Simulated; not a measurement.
# The cluster Be₂Te₂− (doublet): one molecule under many settings

Aim: run the cluster Be₂Te₂− (doublet) under a spread of inputs, and see what each costs and gives.

Program: an electronic-structure code, Gaussian basis. Level of theory: the settings change from run to run. These are calculated values, not measurements.

2 further runs of the same task are left out: 1 that didn't finish, 1 set aside as unsound or not needed.

### 1 The molecule

The structure was relaxed beforehand with PBE0-D4 in a triple-zeta def2 set. Te takes a core potential in def2 sets; no spin-orbit term is included.

4 atoms, charge -1, spin multiplicity 2.

Atoms are counted from 1 here; the program's logs count them from 0.

Bond lengths: Be1–Te3 2.282 Å, Be1–Te4 2.282 Å, Be2–Te3 2.283 Å, Be2–Te4 2.283 Å. Angles: Te3–Be1–Te4 121.3°, Te3–Be2–Te4 121.2°, Be1–Te3–Be2 58.7°, Be1–Te4–Be2 58.7°.

### 2 SPW92/def2-mTZVPP

Input file in.yaml:

```yaml
crystal:
  periodic: [false, false, false]
  atoms:
    - {symbol: Be, position_ang: [-0.323104, 0.640324, 0.858618]}
    - {symbol: Be, position_ang: [0.323316, -0.640751, -0.859206]}
    - {symbol: Te, position_ang: [1.548086, 1.207913, -0.317774]}
    - {symbol: Te, position_ang: [-1.548298, -1.207486, 0.318363]}
basis:
  gaussian: {orbitals: def2-mTZVPP}
total_charge: -1
magnetization: {spin_polarized: true, initial_magnetization: 1}
hamiltonian: {xc: {name: SPW92}}
output: {forces: true}
```

Run with:

```console
$ dft run in.yaml --threads 2 --pin off --events-out ev --progress --plain --max-ram 4352MiB
```

What it wrote:

```text
Functional definition: SPW92
  name "SPW92"
  cite "Dirac, Proc. Camb. Phil. Soc. 26, 376 (1930) doi:10.1017/S0305004100016108"
  cite "Slater, Phys. Rev. 81, 385 (1951) doi:10.1103/PhysRev.81.385"
  cite "Perdew & Wang, Phys. Rev. B 45, 13244 (1992) doi:10.1103/PhysRevB.45.13244"
  exchange = slater_x
  correlation = pw_c
964 factors; their error is unknown
mean field evaluation 1: about -15361.5395 eV, gradient 9.8e0 eV
mean field evaluation 2: about -15361.6212 eV, gradient 6.2e0 eV
mean field evaluation 4: about -15361.7614 eV, gradient 3.8e-1 eV
mean field evaluation 8: about -15361.5182 eV, gradient 5.0e-1 eV
mean field evaluation 16: about -15361.5184 eV, gradient 4.4e-5 eV
mean field -15361.51836894 eV, -564.5253876473 hartree, gradient 4.4e-5 eV, S^2 0.759280; 1 other end points of the search recorded, 0 dependent functions left out
the calculation of the forces begins
reference -15361.51840054 eV, -564.5253888089 hartree; 29, 28 occupied and 65, 66 virtual orbitals, 964 factors
Total energy: -15361.51840054 eV, -564.5253888089 hartree
Atom 0 at    -0.323104     0.640324     0.858618 Å, force    -0.013417     0.026680     0.035757 eV/Å
Atom 1 at     0.323316    -0.640751    -0.859206 Å, force     0.012688    -0.025215    -0.033758 eV/Å
Atom 2 at     1.548086     1.207913    -0.317774 Å, force    -0.010047    -0.008837     0.001155 eV/Å
Atom 3 at    -1.548298    -1.207486     0.318363 Å, force     0.010776     0.007373    -0.003153 eV/Å
Dipole moment:    -0.000304     0.000615     0.000825 e Å
```

Wall time 3 s (2 threads of Intel Xeon Platinum 8259CL at 2.50GHz, shared host).

Largest force 0.047 eV/Å, ⟨S²⟩ 0.759.

### 3 HSE06/def2-mTZVP

Options: restricted open-shell orbitals, D3(BJ) dispersion, high accuracy, the search for lower states set to full.

in.yaml: that of step 2 with these lines changed.

```diff
@@ -8,6 +8,7 @@
 basis:
-  gaussian: {orbitals: def2-mTZVPP}
+  gaussian: {orbitals: def2-mTZVP}
 total_charge: -1
-magnetization: {spin_polarized: true, initial_magnetization: 1}
-hamiltonian: {xc: {name: SPW92}}
-output: {forces: true}
+magnetization: {spin_polarized: false, initial_magnetization: 1}
+hamiltonian: {xc: {name: HSE06}, dispersion: d3bj}
+accuracy: high
+scf: {lower_state_search: full}
```

Launched as before.

What it wrote, cut to the lines that bear on the results:

```text
Functional definition: HSE06
  name "HSE06"
  cite "Heyd, Scuseria & Ernzerhof, J. Chem. Phys. 118, 8207 (2003) doi:10.1063/1.1564060"
  cite "Krukau, Vydrov, Izmaylov & Scuseria, J. Chem. Phys. 125, 224106 (2006) doi:10.1063/1.2404663"
  cite "Heyd & Scuseria, J. Chem. Phys. 120, 7274 (2004) doi:10.1063/1.1668634"
  cite "Ernzerhof & Perdew, J. Chem. Phys. 109, 3313 (1998) doi:10.1063/1.476928"
  cite "Perdew, Burke & Ernzerhof, Phys. Rev. Lett. 77, 3865 (1996) doi:10.1103/PhysRevLett.77.3865"
  parent pbe
[...]
  # The whole range is PBE's own exchange, as in plane waves. The composition of these papers is wPBEh.
[...]
2053 factors; integrals over basis functions are off by at most 2.8e-9 eV
143 factors; integrals over basis functions are off by at most 2.1e-9 eV
[...]
mean field -15392.48569887 eV, -565.6634160321 hartree, gradient 3.4e-8 eV, S^2 0.750000; 6 other end points of the search recorded, 0 dependent functions left out
reference -15392.48570196 eV, -565.6634161456 hartree; 29, 28 occupied and 65, 66 virtual orbitals, 2053 factors
Total energy: -15392.64712459 eV, -565.6693483177 hartree
```

It took 43 s on 2 threads of Intel Xeon Platinum 8259CL at 2.50GHz, shared host; peak memory 0.65 GiB.

### 4 PBE-QIDH/def2-SVPD

Options: atoms shaken by 0.03 Å.

Input file in.yaml:

```yaml
crystal:
  periodic: [false, false, false]
  atoms:
    - {symbol: Be, position_ang: [-0.383374, 0.641452, 0.896548]}
    - {symbol: Be, position_ang: [0.235964, -0.642563, -0.812845]}
    - {symbol: Te, position_ang: [1.521794, 1.203854, -0.280890]}
    - {symbol: Te, position_ang: [-1.556080, -1.210639, 0.331373]}
basis:
  gaussian: {orbitals: def2-SVPD}
total_charge: -1
magnetization: {spin_polarized: true, initial_magnetization: 1}
hamiltonian: {xc: {name: PBE-QIDH}}
scf: {omitted_lower_state_checks: [starts]}
output: {forces: true}
```

Same command.

What it wrote, cut to the lines that bear on the results:

```text
Functional definition: PBE-QIDH
  name "PBE-QIDH"
  cite "Brémond, Sancho-García, Pérez-Jiménez & Adamo, J. Chem. Phys. 141, 031101 (2014) doi:10.1063/1.4890314"
  cite "Perdew, Burke & Ernzerhof, Phys. Rev. Lett. 77, 3865 (1996) doi:10.1103/PhysRevLett.77.3865"
[...]
1196 factors; integrals over basis functions are off by at most 1.5e-4 eV
[...]
mean field -15372.35898746 eV, -564.9237730299 hartree, gradient 7.2e-6 eV, S^2 0.804351; 0 other end points of the search recorded, 0 dependent functions left out
8 core orbitals not correlated: weight in the atoms' cores, before any rotation towards them, 1.000 or more for the frozen orbitals, at most 0.000 for the correlated occupied ones
reference -15372.35900099 eV, -564.9237735274 hartree; 21, 20 occupied and 65, 66 virtual orbitals, 1196 factors
second order -9.66707410 eV of doubles, -0.00000000 eV of singles
[...]
Total energy: -15375.58135903 eV, -565.0421930010 hartree
Atom 0 at    -0.383374     0.641452     0.896548 Å, force     0.211335     0.480212     0.279685 eV/Å
Atom 1 at     0.235964    -0.642563    -0.812845 Å, force     0.898694     0.271880    -0.527746 eV/Å
Atom 2 at     1.521794     1.203854    -0.280890 Å, force    -0.176829    -0.186942    -0.059404 eV/Å
Atom 3 at    -1.556080    -1.210639     0.331373 Å, force    -0.933200    -0.565151     0.307465 eV/Å
Dipole moment:    -0.023757    -0.084920    -0.046494 e Å
Checks for a lower state left out: starts
```

Wall time 22 s (2 threads of Intel Xeon Platinum 8259CL at 2.50GHz, shared host).

Largest force 1.133 eV/Å, ⟨S²⟩ 0.804.

### 5 CAM-B3LYP/def2-SVPD

Set apart from the defaults: high accuracy.

Input file in.yaml:

```yaml
crystal:
  periodic: [false, false, false]
  atoms:
    - {symbol: Be, position_ang: [-0.323104, 0.640324, 0.858618]}
    - {symbol: Be, position_ang: [0.323316, -0.640751, -0.859206]}
    - {symbol: Te, position_ang: [1.548086, 1.207913, -0.317774]}
    - {symbol: Te, position_ang: [-1.548298, -1.207486, 0.318363]}
basis:
  gaussian: {orbitals: def2-SVPD}
total_charge: -1
magnetization: {spin_polarized: true, initial_magnetization: 1}
hamiltonian: {xc: {name: CAM-B3LYP}}
accuracy: high
scf: {omitted_lower_state_checks: [starts]}
output: {forces: true}
```

The command is unchanged.

What it wrote, cut to the lines that bear on the results:

```text
Functional definition: CAM-B3LYP
  name "CAM-B3LYP"
  cite "Yanai, Tew & Handy, Chem. Phys. Lett. 393, 51 (2004) doi:10.1016/j.cplett.2004.06.011"
  cite "Iikura, Tsuneda, Yanai & Hirao, J. Chem. Phys. 115, 3540 (2001) doi:10.1063/1.1383587"
  cite "Becke, Phys. Rev. A 38, 3098 (1988) doi:10.1103/PhysRevA.38.3098"
  cite "Lee, Yang & Parr, Phys. Rev. B 37, 785 (1988) doi:10.1103/PhysRevB.37.785"
  cite "Vosko, Wilk & Nusair, Can. J. Phys. 58, 1200 (1980) doi:10.1139/p80-159"
[...]
  # Exact exchange under (alpha + beta erf(omega r))/r, Becke's under what is left of 1/r.
[...]
2179 factors; integrals over basis functions are off by at most 3.2e-9 eV
690 factors; integrals over basis functions are off by at most 1.6e-9 eV
[...]
mean field -15391.04849889 eV, -565.6105999067 hartree, gradient 2.0e-8 eV, S^2 0.779154; 0 other end points of the search recorded, 0 dependent functions left out
[...]
reference -15391.04851217 eV, -565.6106003949 hartree; 29, 28 occupied and 65, 66 virtual orbitals, 2179 factors
Total energy: -15391.04851217 eV, -565.6106003949 hartree
Atom 0 at    -0.323104     0.640324     0.858618 Å, force    -0.042026     0.083382     0.111791 eV/Å
Atom 1 at     0.323316    -0.640751    -0.859206 Å, force     0.042079    -0.083462    -0.111860 eV/Å
Atom 2 at     1.548086     1.207913    -0.317774 Å, force    -0.001131    -0.000804     0.000277 eV/Å
Atom 3 at    -1.548298    -1.207486     0.318363 Å, force     0.001078     0.000884    -0.000207 eV/Å
Dipole moment:    -0.000566     0.001123     0.001510 e Å
Checks for a lower state left out: starts
```

Wall time 28 s (2 threads of Intel Xeon Platinum 8259CL at 2.50GHz, shared host); peak memory 0.76 GiB.

Largest force 0.146 eV/Å, ⟨S²⟩ 0.779.

### 6 The runs in one table

| level | charge | multiplicity | geometry | functions | energy (eV) | time |
| --- | --- | --- | --- | --- | --- | --- |
| SPW92/def2-mTZVPP | -1 | 2 | relaxed | 94 | -15361.518 | 3 s |
| HSE06/def2-mTZVP | -1 | 2 | relaxed | 94 | -15392.647 | 43 s |
| PBE-QIDH/def2-SVPD | -1 | 2 | shaken | 94 | -15375.581 | 22 s |
| CAM-B3LYP/def2-SVPD | -1 | 2 | relaxed | 94 | -15391.049 | 28 s |

### 7 Summary of results

| quantity | value |
| --- | --- |
| runs | 4 |
| quickest | SPW92/def2-mTZVPP, 3 s |
| slowest | HSE06/def2-mTZVP, 43 s |
| spread of total energies, same state and geometry | 31.1 eV |

What this shows: Run time spans a factor of 14, from SPW92/def2-mTZVPP to HSE06/def2-mTZVP. The jobs differ in tasks and options as well as level. Total energies at one charge and spin differ by 31 eV between levels, so only differences within one level mean anything. At the PBE0-D4/def2-TZVPD geometry and in the same state, runs without warnings or point charges leave forces up to 0.15 eV/Å (CAM-B3LYP/def2-SVPD), against 1.1 eV/Å where the atoms were moved.
